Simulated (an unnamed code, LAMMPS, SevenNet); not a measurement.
# Ladder of methods for the vacancy formation energy of fcc Au

Reference value: 0.89 ± 0.04 eV (measured, not corrected to a static lattice, monovacancy; as tabulated in Mehl and Papaconstantopoulos (1996), arXiv:mtrl-th/9602003).

| level (code) | value (eV) |
|---|---|
| EAM u3 (LAMMPS) | 1.03 |
| SevenNet-0 (SevenNet) | … |
| PBE (unnamed code) | 0.45 |
| r²SCAN (unnamed code) | 0.47 |

Problem. Some entries are withheld; supply them.

Solution. 
- SevenNet-0 (SevenNet), value (eV): 0.26

Differences against the reference: EAM u3 +0.14 eV, SevenNet-0 -0.63 eV, PBE -0.44 eV, r²SCAN -0.42 eV.

Leaving aside EAM u3, which can be fitted to such values or carry a doubt: Nearest, and alike: r²SCAN (-0.42 eV), PBE (-0.44 eV). SevenNet-0 (-0.63 eV) lies farthest from it.

Density-functional levels without +SOC have no spin–orbit coupling. Sites in the supercell: EAM u3 256, SevenNet-0 108, PBE 256, r²SCAN 256. Each level is taken at its own relaxed cell. The unnamed code's density-functional and Hartree–Fock values are scalar-relativistic unless marked +SOC, with PAW data made under PBE.

Empirical potentials (EAM u3) are fitted to chosen data, which need not cover the solid at hand: agreement can be built in, and what lay outside the fit can be far off. Machine-learned potentials (SevenNet-0) are trained on DFT data, which may include these solids.

Differences are worked out from the printed values.

The unnamed code is a program for electronic structure.
